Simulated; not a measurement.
**BC+ (singlet): inputs that go wrong at distance B1–C2 = 1.376 Å**

3 inputs are run for BC+ (singlet) as typed; the log has to tell whether the result can be used and what must change.

Computed with an electronic-structure code, Gaussian basis. Level: the settings change from run to run.

18 further runs of the same task are left out: 1 for a known fault of the program, 1 for a mislabelled method, 14 that didn't finish, 2 set aside as unsound or not needed.

### Step 1. What is computed

The geometry derives from a PBE0/def2-TZVP stationary point (not a proven minimum). One bond is set to the value named and the two fragments are kept rigid.

2 atoms, charge 1, spin multiplicity 1.

Atoms are counted from 1 here; the program's logs count them from 0.

Bond lengths: B1–C2 1.376 Å.

### Step 2. Try 1

in.yaml

```yaml
crystal:
  periodic: [false, false, false]
  atoms:
    - {symbol: B, position_ang: [0.000000, 0.000000, 0.000000]}
    - {symbol: C, position_ang: [0.000000, 0.000000, 2.600227]}
basis:
  gaussian: {orbitals: cc-pVDZ}
total_charge: 1
magnetization: {spin_polarized: false}
correlation: {method: ccsd_t, electrons: valence}
accuracy: high
```

Launch:

```bash
$ dft run in.yaml --threads 1 --pin off --events-out ev --progress --plain --max-ram 2393MiB
```

Output:

```text
Functional definition: HF
  name "HF"
  cite "Fock, Z. Phys. 61, 126 (1930) doi:10.1007/BF01340294"
  parent pbe
  exchange = exact_x
  correlation = 0
528 factors; integrals over basis functions are off by at most 2.0e-9 eV
mean field evaluation 1: about -1683.4781 eV, gradient 5.6e0 eV
mean field evaluation 2: about -1683.4781 eV, gradient 5.6e0 eV
mean field evaluation 4: about -1683.6541 eV, gradient 5.2e-1 eV
mean field evaluation 8: about -1683.6558 eV, gradient 6.3e-5 eV
mean field evaluation 16: about -1683.6559 eV, gradient 5.0e-2 eV
mean field evaluation 32: about -1669.4596 eV, gradient 3.2e-7 eV
mean field evaluation 64: about -1670.0024 eV, gradient 4.1e0 eV
mean field evaluation 96: about -1682.4520 eV, gradient 2.0e-1 eV
mean field evaluation 128: about -1661.2776 eV, gradient 6.2e-2 eV
mean field evaluation 160: about -1682.4517 eV, gradient 2.6e-1 eV
mean field evaluation 192: about -1662.6867 eV, gradient 3.7e1 eV
mean field -1683.65578655 eV, -61.8732089329 hartree, gradient 2.0e-8 eV, S^2 0.000000; 11 other end points of the search recorded, 0 dependent functions left out; unrestricted orbitals would lower it
mean field evaluation 224: about -1682.8239 eV, gradient 5.5e0 eV
mean field evaluation 256: about -1683.8919 eV, gradient 1.5e0 eV
mean field evaluation 288: about -1684.7590 eV, gradient 3.6e0 eV
mean field evaluation 320: about -1683.6542 eV, gradient 3.6e-1 eV
mean field evaluation 352: about -1683.3541 eV, gradient 4.7e0 eV
mean field evaluation 384: about -1683.3834 eV, gradient 1.0e0 eV
determinant -1683.65578655 eV, -61.8732089329 hartree, with singles and doubles -1688.15887304 eV, -62.0386943089 hartree
determinant -1682.45298519 eV, -61.8290067982 hartree, with singles and doubles -1686.92637809 eV, -61.9934009550 hartree
determinant -1669.45955798 eV, -61.3515071553 hartree, with singles and doubles -1673.63739938 eV, -61.5050399951 hartree
unrestricted determinant -1684.97536117 eV, -61.9217024057 hartree, S^2 1.1235
2 core orbitals not correlated: weight in the atoms' cores, before any rotation towards them, 1.000 or more for the frozen orbitals, at most 0.000 for the correlated occupied ones
reference -1683.65578655 eV, -61.8732089329 hartree; 3, 3 occupied and 23, 23 virtual orbitals, 528 factors
second order -2.96234795 eV of doubles, -0.00000000 eV of singles
cycle   1  -4.50433518 eV  change   -1.2e-3 eV  update   5.5e-3
cycle   2  -4.50449145 eV  change   -1.6e-4 eV  update   4.7e-3
cycle   3  -4.50676462 eV  change   -2.3e-3 eV  update   3.9e-3
cycle   4  -4.50907247 eV  change   -2.3e-3 eV  update   1.3e-3
cycle   5  -4.51237175 eV  change   -3.3e-3 eV  update   6.5e-4
cycle   6  -4.51371898 eV  change   -1.3e-3 eV  update   2.6e-4
cycle   7  -4.51371696 eV  change    2.0e-6 eV  update   1.8e-4
cycle   8  -4.51349648 eV  change    2.2e-4 eV  update   1.1e-4
cycle   9  -4.51348006 eV  change    1.6e-5 eV  update   3.3e-5
cycle  10  -4.51347963 eV  change    4.4e-7 eV  update   1.2e-5
cycle  11  -4.51348560 eV  change   -6.0e-6 eV  update   5.3e-6
cycle  12  -4.51348540 eV  change    2.0e-7 eV  update   2.7e-6
cycle  13  -4.51348334 eV  change    2.1e-6 eV  update   1.3e-6
cycle  14  -4.51348260 eV  change    7.5e-7 eV  update   4.4e-7
cycle  15  -4.51348233 eV  change    2.7e-7 eV  update   2.2e-7
cycle  16  -4.51348230 eV  change    2.7e-8 eV  update   1.3e-7
cycle  17  -4.51348240 eV  change   -9.6e-8 eV  update   9.3e-8
cycle  18  -4.51348234 eV  change    5.6e-8 eV  update   7.0e-8
cycle  19  -4.51348230 eV  change    3.5e-8 eV  update   3.9e-8
cycle  20  -4.51348235 eV  change   -4.5e-8 eV  update   2.4e-7
cycle  21  -4.51348243 eV  change   -7.6e-8 eV  update   1.4e-7
cycle  22  -4.51348249 eV  change   -6.8e-8 eV  update   9.3e-8
cycle  23  -4.51348247 eV  change    2.2e-8 eV  update   6.8e-8
cycle  24  -4.51348246 eV  change    1.2e-8 eV  update   6.0e-8
cycle  25  -4.51348245 eV  change    1.4e-8 eV  update   4.8e-8
cycle  26  -4.51348248 eV  change   -3.0e-8 eV  update   3.1e-8
cycle  27  -4.51348248 eV  change   -3.4e-9 eV  update   1.9e-8
cycle  28  -4.51348247 eV  change    1.2e-8 eV  update   1.3e-8
cycle  29  -4.51348246 eV  change    7.5e-9 eV  update   6.7e-9
cycle  30  -4.51348246 eV  change    2.2e-9 eV  update   3.4e-9
cycle  31  -4.51348246 eV  change   9.7e-10 eV  update   2.0e-9
cycle  32  -4.51348245 eV  change    1.7e-9 eV  update   1.2e-9
cycle  33  -4.51348245 eV  change    1.5e-9 eV  update  6.2e-10
cycle  34  -4.51348245 eV  change   4.5e-10 eV  update  3.2e-10
perturbative correction -0.12220599 eV, -0.0044909872 hartree
Total energy: -1688.29147499 eV, -62.0435673409 hartree
```

It took 0.81 s on 1 thread of Arm Neoverse V2, shared host.

Diagnosis: The run converged, which proves nothing about the input. The coordinates are scaled by the bohr-ångström factor. The shortest distance is 2.60 Å, against 1.38 Å in the geometry of step 1. Its energy belongs to another geometry. Fix: restore the coordinates in ångström.

### Step 3. Try 2

in.yaml

```yaml
crystal:
  periodic: [false, false, false]
  atoms:
    - {symbol: B, position_ang: [0.000000, 0.000000, 0.000000]}
    - {symbol: C, position_ang: [0.000000, 0.000000, 1.376000]}
basis:
  gaussian: {orbitals: cc-pVDZ}
total_charge: 1
correlation: {method: fic_mrcisd_q, electrons: outside_noble_gas, active_space: {window: {electrons: 2, orbitals: 2}, places: [1, 2]}}
scf: {lower_state_search: off}
```

Same command.

Output:

```text
Error: invalid value for `correlation.active_space`: name one of window, places and ras
```

Wall time 0.03 s (1 thread of Arm Neoverse V2, shared host).

**Diagnosis.** The run was refused. The active space is defined twice. To mend it, keep one definition.

### Step 4. Try 3

in.yaml

```yaml
crystal:
  periodic: [false, false, false]
  atoms:
    - {symbol: B, position_ang: [0.000000, 0.000000, 0.000000]}
    - {symbol: C, position_ang: [0.000000, 0.000000, 1.376000]}
basis:
  gaussian: {orbitals: def2-TZVPP}
total_charge: 1
magnetization: {spin_polarized: false}
correlation: {method: ccsdtq, electrons: all}
output: {forces: true}
```

Same command.

Output:

```text
Functional definition: HF
  name "HF"
  cite "Fock, Z. Phys. 61, 126 (1930) doi:10.1007/BF01340294"
  parent pbe
  exchange = exact_x
  correlation = 0
723 factors; integrals over basis functions are off by at most 1.6e-7 eV
mean field evaluation 1: about -1680.9111 eV, gradient 2.4e1 eV
mean field evaluation 2: about -1680.9126 eV, gradient 2.4e1 eV
mean field evaluation 4: about -1682.8022 eV, gradient 1.9e0 eV
mean field evaluation 8: about -1682.8659 eV, gradient 2.9e-1 eV
mean field evaluation 16: about -1681.3531 eV, gradient 2.1e1 eV
mean field evaluation 32: about -1681.8730 eV, gradient 1.4e1 eV
mean field evaluation 64: about -1682.8434 eV, gradient 1.2e0 eV
mean field evaluation 96: about -1682.8684 eV, gradient 8.1e-2 eV
mean field evaluation 128: about -1681.0242 eV, gradient 6.6e-5 eV
mean field evaluation 160: about -1681.0236 eV, gradient 3.6e-1 eV
mean field evaluation 192: about -1682.6915 eV, gradient 5.2e0 eV
mean field -1682.86872936 eV, -61.8442851145 hartree, gradient 1.4e-6 eV, S^2 0.000000; 8 other end points of the search recorded, 0 dependent functions left out; unrestricted orbitals would lower it
mean field evaluation 224: about -1686.3784 eV, gradient 3.1e-2 eV
determinant -1682.86872936 eV, -61.8442851145 hartree, with singles and doubles -1690.16046304 eV, -62.1122513846 hartree
determinant -1681.02421183 eV, -61.7765003456 hartree, with singles and doubles -1687.14943889 eV, -62.0015982882 hartree
mean field evaluation 256: about -1684.2490 eV, gradient 2.8e0 eV
mean field evaluation 288: about -1686.1285 eV, gradient 1.6e0 eV
mean field evaluation 320: about -1686.2056 eV, gradient 6.5e-1 eV
mean field evaluation 352: about -1686.2717 eV, gradient 1.3e0 eV
mean field evaluation 384: about -1685.4045 eV, gradient 9.2e-1 eV
unrestricted determinant -1686.38281071 eV, -61.9734252221 hartree, S^2 1.9507
reference -1682.86872936 eV, -61.8442851145 hartree; 5, 5 occupied and 57, 57 virtual orbitals, 723 factors
Error: the run needs more than the 2.33 GiB of memory given, because the steps of its equations don't fit beside its arrays
refused for memory
```

It took 8 s on 1 thread of Arm Neoverse V2, shared host; peak memory 0.71 GiB.

What is wrong: The run was refused for memory. The method is too large for the memory allowed. Cure: freeze cores, shrink the basis or take a lower level.

### Step 5. Summary

| try | level | ended | cause | time |
| --- | --- | --- | --- | --- |
| 1 | CCSD(T) on RHF/cc-pVDZ | converged | the coordinates are scaled by the bohr-ångström factor | 0.81 s |
| 2 | MRCISD+Q(2,2)/cc-pVDZ | refused | the active space is defined twice | 0.03 s |
| 3 | CCSDTQ on RHF/def2-TZVPP | out of memory | the method is too large for the memory allowed | 8 s |

1 converged, 1 refused, 1 out of memory. The input that converges on a wrong geometry or spin is the dangerous one: no error points at it, so geometry and ⟨S²⟩ have to be checked.
